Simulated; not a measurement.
With the unnamed program at the r²SCAN+D4 level (PAW), Cu in the fcc (Cu type) structure (Fm-3m) relaxes to a = 3.560 Å. Cu has 12 nearest neighbours from 2.52 Å (cuboctahedral).

Electronic character: metallic (no gap).

An equation-of-state fit gives a bulk modulus of 171 GPa. The relaxed-ion elastic constants in GPa are C11 = 211, C12 = 151, C44 = 97.0. The elastic constants imply a Debye temperature near 380 K.

Measured, for comparison: a (Å) 3.595 [static lattice; 0 K; as given in Gábor I. Csonka, John P. Perdew, Adrienn Ruzsinszky et al., Physical Review B (2009), arXiv:0903.4037] against 3.560; B₀ (GPa) 144 [static lattice; 0 K; as given in Daniel Mejia-Rodriguez, S. B. Trickey, Physical review. B. (2018), arXiv:1807.09216] against 171; C11 (GPa) 176 [0 K or low temperature; 0 K; as given in Cristiano Malica, Andrea Dal Corso, Journal of Physics Condensed Matter (2021), arXiv:2109.00459] against 211. The calculation is for a static lattice.

The r²SCAN+D4 relaxation kept the symmetry of its start. The run is not spin-polarised. The pairwise dispersion correction was not fitted to metals. As this level gives no gap, shear constants depend on the k-mesh and smearing (Fermi–Dirac, 0.1 eV here).

Potentials: the later of the program's two PAW sets.
